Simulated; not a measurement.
# AlBH₅N: one molecule under many settings, part 2 of 2

Gaussian basis; the settings change from run to run.

### 9 PBE-QIDH/cc-pVTZ-DK

This run has atoms shaken by 0.15 Å, a grid of angular degree 47.

in.yaml reads:

```yaml
crystal:
  periodic: [false, false, false]
  atoms:
    - {symbol: B, position_ang: [-0.846614, 0.963738, -0.779346]}
    - {symbol: N, position_ang: [-0.336035, -0.116427, 0.086968]}
    - {symbol: Al, position_ang: [1.020351, -1.039651, 0.499957]}
    - {symbol: H, position_ang: [-1.826903, 1.915286, -0.612293]}
    - {symbol: H, position_ang: [-0.051154, 1.373895, -1.778337]}
    - {symbol: H, position_ang: [-1.244399, 0.100023, 1.048586]}
    - {symbol: H, position_ang: [2.113908, -1.259470, -0.712197]}
    - {symbol: H, position_ang: [1.216467, -2.218680, 1.907840]}
basis:
  gaussian: {orbitals: cc-pVTZ-DK, final_grid: {core_spheres: 20, valence_spheres: 16, degree: 47}}
hamiltonian: {xc: {name: PBE-QIDH}}
output: {forces: true}
```

Launch:

```bash
$ dft run in.yaml --threads 2 --pin off --events-out ev --progress --plain --max-ram 4352MiB
```

The program printed:

```text
Functional definition: PBE-QIDH
  name "PBE-QIDH"
  cite "Brémond, Sancho-García, Pérez-Jiménez & Adamo, J. Chem. Phys. 141, 031101 (2014) doi:10.1063/1.4890314"
  cite "Perdew, Burke & Ernzerhof, Phys. Rev. Lett. 77, 3865 (1996) doi:10.1103/PhysRevLett.77.3865"
  parameter a = 3^(-1/3)
  parameter c = 1/3
  exchange = (1 - a)*pbe_x + a*exact_x
  correlation = (1 - c)*pbe_c + c*(mp2_os + mp2_ss)
948 factors; integrals over basis functions are off by at most 9.6e-4 eV
mean field evaluation 1: about -8840.2833 eV, gradient 4.0e1 eV
mean field evaluation 2: about -8840.2845 eV, gradient 4.0e1 eV
mean field evaluation 4: about -8843.7702 eV, gradient 3.2e0 eV
mean field evaluation 8: about -8843.8040 eV, gradient 3.4e-2 eV
mean field evaluation 16: about -8843.8040 eV, gradient 8.3e-6 eV
mean field -8843.80404109 eV, -325.0038039644 hartree, gradient 1.8e-6 eV, S^2 0.000000; 0 other end points of the search recorded, 0 dependent functions left out
7 core orbitals not correlated: weight in the atoms' cores, before any rotation towards them, 1.000 or more for the frozen orbitals, at most 0.000 for the correlated occupied ones
reference -8843.80405599 eV, -325.0038045118 hartree; 8, 8 occupied and 149, 149 virtual orbitals, 948 factors
second order -12.71485578 eV of doubles, -0.00000000 eV of singles
the calculation of the forces begins
Total energy: -8848.04234124 eV, -325.1595586222 hartree
Relativity: scalar
Atom 0 at    -0.846614     0.963738    -0.779346 Å, force     1.873091     1.923806    -0.860916 eV/Å
Atom 1 at    -0.336035    -0.116427     0.086968 Å, force    -8.064185     4.910530     2.550711 eV/Å
Atom 2 at     1.020351    -1.039651     0.499957 Å, force     3.064683    -3.602571     1.006559 eV/Å
Atom 3 at    -1.826903     1.915286    -0.612293 Å, force     1.594757    -2.589987     0.126593 eV/Å
Atom 4 at    -0.051154     1.373895    -1.778337 Å, force    -1.468245    -1.187934     1.536176 eV/Å
Atom 5 at    -1.244399     0.100023     1.048586 Å, force     3.910481    -1.523012    -3.540808 eV/Å
Atom 6 at     2.113908    -1.259470    -0.712197 Å, force    -0.481119     0.328693     0.701778 eV/Å
Atom 7 at     1.216467    -2.218680     1.907840 Å, force    -0.429464     1.740474    -1.520093 eV/Å
Dipole moment:    -0.180414     0.098704     0.302597 e Å
```

Run time: 11 s. Hardware: 2 threads of Arm Neoverse V2, shared host; peak memory 0.51 GiB.

Largest force 9.780 eV/Å, dipole 1.76 D.

### 10 r2SCAN0/cc-pVTZ-DK

This run has D4 dispersion.

in.yaml reads:

```yaml
crystal:
  periodic: [false, false, false]
  atoms:
    - {symbol: B, position_ang: [-0.740057, 0.961216, -0.693339]}
    - {symbol: N, position_ang: [-0.448598, 0.104424, 0.379443]}
    - {symbol: Al, position_ang: [0.977815, -0.996049, 0.447095]}
    - {symbol: H, position_ang: [-1.710020, 1.667497, -0.670796]}
    - {symbol: H, position_ang: [0.002591, 0.973525, -1.637240]}
    - {symbol: H, position_ang: [-1.101213, 0.127210, 1.151897]}
    - {symbol: H, position_ang: [1.974407, -1.002514, -0.774843]}
    - {symbol: H, position_ang: [1.137277, -1.892508, 1.742083]}
basis:
  gaussian: {orbitals: cc-pVTZ-DK}
hamiltonian: {xc: {name: r2SCAN0}, dispersion: d4}
output: {forces: true}
```

Launched as before.

The program printed:

```text
Functional definition: r2SCAN0
  name "r2SCAN0"
  cite "Bursch, Neugebauer, Ehlert & Grimme, J. Chem. Phys. 156, 134105 (2022) doi:10.1063/5.0086040"
  cite "Furness, Kaplan, Ning, Perdew & Sun, J. Phys. Chem. Lett. 11, 8208 (2020) doi:10.1021/acs.jpclett.0c02405"
  cite "Furness, Kaplan, Ning, Perdew & Sun, J. Phys. Chem. Lett. 11, 9248 (2020) doi:10.1021/acs.jpclett.0c03077"
  parent r2scan
  parameter a = 0.25
  parameter k0 = 0.174
  parameter k1 = 0.065
  parameter a1 = 4.9479
  exchange = (1 - a)*r2scan_x(k0 = k0, k1 = k1, a1 = a1) + a*exact_x
  correlation = r2scan_c
978 factors; their error is unknown
mean field evaluation 1: about -8851.4925 eV, gradient 5.4e1 eV
mean field evaluation 2: about -8843.4595 eV, gradient 7.7e1 eV
mean field evaluation 4: about -8857.2536 eV, gradient 2.2e0 eV
mean field evaluation 8: about -8857.3164 eV, gradient 4.7e-2 eV
mean field -8857.31638012 eV, -325.5003732649 hartree, gradient 1.3e-5 eV, S^2 0.000000; 0 other end points of the search recorded, 0 dependent functions left out
the calculation of the forces begins
reference -8857.31639171 eV, -325.5003736908 hartree; 15, 15 occupied and 149, 149 virtual orbitals, 978 factors
Total energy: -8857.34840848 eV, -325.5015502851 hartree
Relativity: scalar
Atom 0 at    -0.740057     0.961216    -0.693339 Å, force    -0.018872     0.017708    -0.006087 eV/Å
Atom 1 at    -0.448598     0.104424     0.379443 Å, force    -0.091740     0.015885     0.086537 eV/Å
Atom 2 at     0.977815    -0.996049     0.447095 Å, force    -0.006541     0.002906     0.002928 eV/Å
Atom 3 at    -1.710020     1.667497    -0.670796 Å, force     0.110893    -0.078904    -0.005659 eV/Å
Atom 4 at     0.002591     0.973525    -1.637240 Å, force    -0.083005    -0.002436     0.108006 eV/Å
Atom 5 at    -1.101213     0.127210     1.151897 Å, force     0.144324     0.002964    -0.184452 eV/Å
Atom 6 at     1.974407    -1.002514    -0.774843 Å, force    -0.048352     0.000644     0.058188 eV/Å
Atom 7 at     1.137277    -1.892508     1.742083 Å, force    -0.006708     0.041233    -0.059461 eV/Å
Dipole moment:    -0.027256    -0.133406     0.257248 e Å
```

Wall time 3.4 s (2 threads of Arm Neoverse V2, shared host); peak memory 0.31 GiB.

Largest force 0.234 eV/Å, dipole 1.40 D.

### 11 All runs side by side

| level | charge | multiplicity | geometry | functions | energy (eV) | time |
| --- | --- | --- | --- | --- | --- | --- |
| revPBE0/def2-mTZVP | 0 | 1 | shaken | 75 | -8844.184 | 0.45 s |
| wB97X-V/def2-SVPD | 0 | 1 | relaxed | 104 | -8840.566 | 25 s |
| PBE/ANO-RCC-VTZP | 0 | 1 | relaxed | 164 | -8853.146 | 3.8 s |
| wB97/ANO-RCC-VTZP | 0 | 1 | shaken | 164 | -8859.190 | 6 s |
| SPW92/aug-cc-pVDZ | 0 | 1 | shaken | 118 | -8795.232 | 3.1 s |
| revPBE0/def2-TZVPD | 0 | 1 | relaxed | 162 | -8844.798 | 10 s |
| rPW86-PBE/def2-SVP | 0 | 3 | relaxed | 71 | -8849.632 | 15 s |
| PBE-QIDH/cc-pVTZ-DK | 0 | 1 | shaken | 164 | -8848.042 | 11 s |
| r2SCAN0/cc-pVTZ-DK | 0 | 1 | relaxed | 164 | -8857.348 | 3.4 s |

### 12 Results

This closing draws on all 2 parts.

| quantity | value |
| --- | --- |
| runs | 9 |
| quickest | revPBE0/def2-mTZVP, 0.45 s |
| slowest | wB97X-V/def2-SVPD, 25 s |
| spread of total energies, same state and geometry | 16.8 eV |
| dipole, same state and geometry | 1.37 to 1.43 D |

What this shows: Run time spans a factor of 54, from revPBE0/def2-mTZVP to wB97X-V/def2-SVPD. The jobs differ in tasks and options as well as level. Some of these runs are scalar-relativistic and others not, which shifts the totals of all-electron atoms past neon by eV; core potentials, where a basis has them, take the core out of the total altogether. At the PBE0-D4/def2-TZVP geometry and in the same state, runs without warnings or point charges leave forces up to 0.37 eV/Å (wB97X-V/def2-SVPD), against 9.8 eV/Å where the atoms were moved. At that geometry and state the dipole changes by 5 % between the lowest and highest value.
